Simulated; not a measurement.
# BaTiO$_{3}$: computed property card

BaTiO3:
```
BaTiO3
1.0
    3.92632     0.00000     0.00000
    0.00000     3.92632     0.00000
    0.00000     0.00000     3.97445
Ti Ba O
1 1 3
Cartesian
  1.96316   1.96316   1.75311
  0.00000   0.00000   3.69120
  1.96316   1.96316   3.60689
  1.96316   0.00000   1.64672
  0.00000   1.96316   1.64672
```

Space group P4mm (No. 99); conventional cell a = 3.926 Å, b = 3.926 Å, c = 3.974 Å, α = 90.00°, β = 90.00°, γ = 90.00°.

Method: plane-wave PAW LDA. Geometry: relaxed at this level of theory. Other levels are named where they apply.

**Cell and energy**

```yaml
volume_per_atom: 12.25 Å³
density: 6.32 g/cm³
Formation energy from the elements (no fitted shifts): -3.33 eV/atom
```

**Electronic structure**

```yaml
band_gap: 1.85 eV (indirect)
valence_band_maximum: at A
conduction_band_minimum: at Γ
smallest_direct_gap_on_the_standard_path: 2.10 eV
electron_effective_mass: 0.38, 0.38, 7.1 mₑ (principal values)
hole_effective_mass: 0.78, 0.78, 20 mₑ (principal values)
```

**Mechanics**

```yaml
Bulk modulus (Birch–Murnaghan fit): 149 GPa
Pressure derivative B′: 9.1
```

**Dielectric response**

```yaml
Electronic dielectric constant ε∞ (DFPT): 6.55 (xx = yy), 6.03 (zz)
Born charges (a third of the trace): Ti +6.84, Ba +2.79, O -3.29 to -3.06 e
Largest static χ(2) component: 36 pm/V
```

**Phonons**

```yaml
Highest zone-centre frequency (without LO–TO term): 509 cm^-1
zone_centre_stability: unstable, softest mode 97i cm⁻¹
dynamical_stability_on_the_path: unstable, down to 101i cm⁻¹
```

Measured values beside these (the calculation is for a static lattice, so differences also hold thermal and zero-point effects unless the basis says static lattice):

| quantity | measured | LDA | basis and source |
|---|---|---|---|
| gap (eV) | 3.26 | 1.85 (no spin–orbit coupling) | optical gap; temperature not stated; as given in Jiangang He, Cesare Franchini, Journal of Physics Condensed Matter (2017), arXiv:1706.08159 |

The cell was relaxed with LDA under the symmetry of its start. No spin polarisation was allowed. The references are the lowest solids computed at this level, not always the standard phases (solids in place of the gases). Spin–orbit coupling is left out wherever it is not named.

Potentials: the later of the program's two PAW sets.
